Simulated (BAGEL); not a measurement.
**CH4 (SMILES C): PBE0/def2-TZVPP (density fitting with qzvpp-jkfit)**

What is the energy change on altering one bond length of CH4 at PBE0/def2-TZVPP (density fitting with qzvpp-jkfit)? 

The calculation is run with BAGEL 1.2.2.

3 further runs of the same task are left out: 3 that didn't finish. Runs told in other sessions of the task aren't counted.

**What is known from experiment.**

For the antisymmetric C–H stretch $\nu_3$ of CH$_4$, operando infrared (DRIFTS) spectra give $3016\ \mathrm{cm^{-1}}$ at 503 K for product gas over a Ni–Ga/SiO$_2$ catalyst [1]. The methane band followed over Pd/CeO$_2$ at 473 K in an electric field is at $3016.6\ \mathrm{cm^{-1}}$ [2]. Raman spectra of a natural gas mixture enclosed in fluorite, at room temperature, put $\nu_3$ at $3013\ \mathrm{cm^{-1}}$, as a weak, broad peak [3]; that breadth may account for the difference. The same spectra show the symmetric stretch $\nu_1$ at $2911\ \mathrm{cm^{-1}}$ and the overtone $2\nu_2$ at $3064\ \mathrm{cm^{-1}}$ [3]. This $\nu_1$ is a few wavenumbers below the usual value for dilute methane.

Anharmonicity decides the comparison for the stretches: it lowers them by roughly 4 % from their harmonic values, far more than the spread in $\nu_3$.

The bend $\nu_2$ appears near $1535\ \mathrm{cm^{-1}}$ in coherent Raman spectra at room temperature and atmospheric pressure. This is the centre of an unresolved Q branch, which moves by about $5\ \mathrm{cm^{-1}}$ either way with probe delay [6], so it tests a calculated bend only to within several wavenumbers.

The rotational constants come from high-resolution infrared spectra of deuterated species and need the matching isotopic masses. In the ground vibrational state, $B_0$ is $3.880\ \mathrm{cm^{-1}}$ for CH$_3$D and $3.278 \pm 0.001\ \mathrm{cm^{-1}}$ for CD$_3$H [4]. For CH$_2$D$_2$, $A_0$, $B_0$ and $C_0$ are 4.303, 3.504 and $3.049\ \mathrm{cm^{-1}}$ [5]. The upper state of its C-type band, tentatively assigned as $\nu_3+\nu_6$, has $A$, $B$ and $C$ of 4.255, 3.590 and $3.151\ \mathrm{cm^{-1}}$ [5]; these do not describe the ground-state structure.

At the carbon K-edge, X-ray absorption of neutral CH$_4$ is strongest at 288.0 eV, assigned to C1s→3p. A weak feature at 287.0 eV is assigned to C1s→3s, made visible by vibronic coupling, and C1s→3d absorption begins at 288.7 eV, where the higher $n$p structure ends [7]. A dipole calculation at the fixed tetrahedral geometry gives the 3s line no intensity, so only its energy can be compared, and the measured peak includes vibrational excitation on top of the electronic transition.

Sources

[1] "Structure and Role of a Ga-Promoter in Ni-Based Catalysts for the Selective Hydrogenation of CO2 to Methanol" (2024, doi:10.1021/jacsau.3c00677)
[2] "Surface Protonics Promotes Catalysis" (2016, doi:10.1038/srep38007)
[3] "Phase transitions in natural C-O-H-N-S fluid inclusions - implications for gas mixtures and the behavior of solid H2S at low temperatures" (2021, doi:10.1038/s41467-021-27269-6)
[4] "Some Vibrational-Rotational Bands of Deuterated Methanes" (1959, doi:10.6028/jres.063A.007)
[5] "Analysis of Two Infrared Bands of CH2D2" (1963, doi:10.6028/jres.067A.004)
[6] "The ro-vibrational $\nu_2$ mode spectrum of methane investigated by ultrabroadband coherent Raman spectroscopy" (2023, arXiv:2307.12740)
[7] "Few-femtosecond electronic and structural rearrangements of CH$_4^+$ driven by the Jahn-Teller effect" (2023, arXiv:2311.14013)

This is context; the session makes no direct comparison.

### Step 1. The molecule

The species is CH4 (5 atoms), meant as a singlet with charge 0. As SMILES, `C`. Geometry: relaxed at PBE0-D4/def2-TZVP.

Bond lengths: C1–H2 1.090 Å, C1–H3 1.090 Å, C1–H4 1.090 Å, C1–H5 1.090 Å. Angles: H2–C1–H3 109.5°, H2–C1–H4 109.5°, H2–C1–H5 109.5°, H3–C1–H4 109.5°, H3–C1–H5 109.5°, H4–C1–H5 109.5°.

### Step 2. The energy at PBE0/def2-TZVPP (density fitting with qzvpp-jkfit)

Contents of input.json:

```json
{ "bagel" : [

{
  "title" : "molecule",
  "basis" : "tzvpp",
  "df_basis" : "qzvpp-jkfit",
  "angstrom" : "true",
  "geometry" : [
    { "atom" : "C", "xyz" : [       0.000000,       0.000000,       0.000000 ] },
    { "atom" : "H", "xyz" : [       0.159000,      -0.243200,       1.050200 ] },
    { "atom" : "H", "xyz" : [      -1.006700,       0.395200,      -0.132900 ] },
    { "atom" : "H", "xyz" : [       0.119700,      -0.899500,      -0.603300 ] },
    { "atom" : "H", "xyz" : [       0.728100,       0.747400,      -0.313900 ] }
  ]
},

{
  "title" : "ks",
  "xc_func" : "pbe0"
},

{
  "title" : "print",
  "file" : "orbitals.molden",
  "orbitals" : "true"
}

]}
```

Command:

```sh
BAGEL_NUM_THREADS=1 BAGEL input.json > input.out
```

Standard output:

```text
* using 1 threads per process

  ===============================================================
  ===============================================================

  *** Geometry ***

  { "atom" : "C", "xyz" : [      0.000000,      0.000000,      0.000000 ] },
  { "atom" : "H", "xyz" : [      0.300466,     -0.459581,      1.984590 ] },
  { "atom" : "H", "xyz" : [     -1.902387,      0.746820,     -0.251145 ] },
  { "atom" : "H", "xyz" : [      0.226200,     -1.699809,     -1.140072 ] },
  { "atom" : "H", "xyz" : [      1.375910,      1.412381,     -0.593185 ] },

  Number of auxiliary basis functions:      147

  Since a DF basis is specified, we compute 2- and 3-index integrals:
    o Being stored without compression. Storage requirement is 0.009 GB

  Number of basis functions:       87
  Number of electrons      :       10

    * METHOD: MOLECULE                             0.04

  *** Kohn-Sham DFT ***

    * Removing 6725 points whose weight is below 1.00e-10
    * Grid points: 67805

  === Nuclear Repulsion ===
    13.4397642716

       - DIIS with orbital gradients will be used.

  === KS iteration (pbe0 / tzvpp) ===
      0        -28.99485506          0.15867288           0.16
      1        -34.81273219          0.11405351           0.17
      2        -36.36605369          0.13372674           0.17
      3        -40.37613496          0.02490791           0.16
      4        -40.44207730          0.01476078           0.16
      5        -40.47107739          0.00532103           0.16
      6        -40.47545196          0.00017640           0.18
      7        -40.47545700          0.00000847           0.16
      8        -40.47545701          0.00000048           0.17
      9        -40.47545701          0.00000010           0.16
     10        -40.47545701          0.00000001           0.17
    * SCF iteration converged.

    * Permanent dipole moment:
           (   -0.000012,    -0.000007,    -0.000013) a.u.

    * METHOD: KS                                   2.16

    * METHOD: PRINT                                0.02

  ===============================================================
```

It took 2.4 s on 1 thread of Arm Neoverse V1, shared host; peak memory 0.27 GiB.

### Step 3. The distorted shape

Contents of input.json:

```json
{ "bagel" : [

{
  "title" : "molecule",
  "basis" : "tzvpp",
  "df_basis" : "qzvpp-jkfit",
  "angstrom" : true,
  "geometry" : [
    { "atom" : "C", "xyz" : [   -0.059848,    0.449735,    0.301640 ] },
    { "atom" : "H", "xyz" : [    0.099152,    0.206535,    1.351840 ] },
    { "atom" : "H", "xyz" : [   -1.066548,    0.844935,    0.168740 ] },
    { "atom" : "H", "xyz" : [    0.119700,   -0.899500,   -0.603300 ] },
    { "atom" : "H", "xyz" : [    0.668252,    1.197135,   -0.012260 ] }
  ]
},
{
  "title" : "ks",
  "xc_func" : "pbe0"
},
{
  "title" : "print",
  "file" : "orbitals.molden",
  "orbitals" : true
}

]}
```

Command:

```sh
BAGEL_NUM_THREADS=1 BAGEL input.json > input.out
```

Standard output:

```text
* using 1 threads per process

  ===============================================================
  ===============================================================

  *** Geometry ***

  { "atom" : "C", "xyz" : [     -0.113096,      0.849876,      0.570017 ] },
  { "atom" : "H", "xyz" : [      0.187370,      0.390295,      2.554607 ] },
  { "atom" : "H", "xyz" : [     -2.015484,      1.596696,      0.318872 ] },
  { "atom" : "H", "xyz" : [      0.226200,     -1.699809,     -1.140072 ] },
  { "atom" : "H", "xyz" : [      1.262813,      2.262257,     -0.023168 ] },

  Number of auxiliary basis functions:      147

  Since a DF basis is specified, we compute 2- and 3-index integrals:
    o Being stored without compression. Storage requirement is 0.009 GB

  Number of basis functions:       87
  Number of electrons      :       10

    * METHOD: MOLECULE                             0.04

  *** Kohn-Sham DFT ***

    * Removing 6026 points whose weight is below 1.00e-10
    * Grid points: 68504

  === Nuclear Repulsion ===
    12.2830665637

       - DIIS with orbital gradients will be used.

  === KS iteration (pbe0 / tzvpp) ===
      0        -28.70145762          0.14747719           0.17
      1        -34.88266391          0.09976379           0.17
      2        -35.67243592          0.12905735           0.16
      3        -40.15131217          0.03474644           0.16
      4        -40.33062360          0.01960467           0.17
      5        -40.36335149          0.01380174           0.16
      6        -40.39299322          0.00512303           0.16
      7        -40.39771553          0.00013718           0.16
      8        -40.39772036          0.00002807           0.17
      9        -40.39772058          0.00000189           0.17
     10        -40.39772058          0.00000034           0.18
     11        -40.39772058          0.00000002           0.16
     12        -40.39772058          0.00000001           0.17
    * SCF iteration converged.

    * Permanent dipole moment:
           (    0.022361,    -0.168173,    -0.112806) a.u.

    * METHOD: KS                                   2.46

    * METHOD: PRINT                                0.02

  ===============================================================
```

Wall time 2.6 s (1 thread of Arm Neoverse V1, shared host); peak memory 0.27 GiB.

### Step 4. Results

At PBE0/def2-TZVPP (density fitting with qzvpp-jkfit):

```
                                                         quantity         value
                                        first shape: total energy  -40.47546 Eh
                                       first shape: dipole moment        0.00 D
                                         first shape: HOMO energy     -10.98 eV
                                         first shape: LUMO energy       1.70 eV
                                       first shape: HOMO–LUMO gap      12.68 eV
                                    distorted shape: total energy  -40.39772 Eh
                                   distorted shape: dipole moment        0.52 D
                                     distorted shape: HOMO energy      -9.03 eV
                                     distorted shape: LUMO energy      -0.19 eV
                                   distorted shape: HOMO–LUMO gap       8.85 eV
energy change with the C1–H4 bond stretched from 1.090 to 1.634 Å      2.115 eV
```

**Reading.** With the C1–H4 bond stretched from 1.090 to 1.634 Å the energy rises by 2.12 eV (49 kcal/mol).
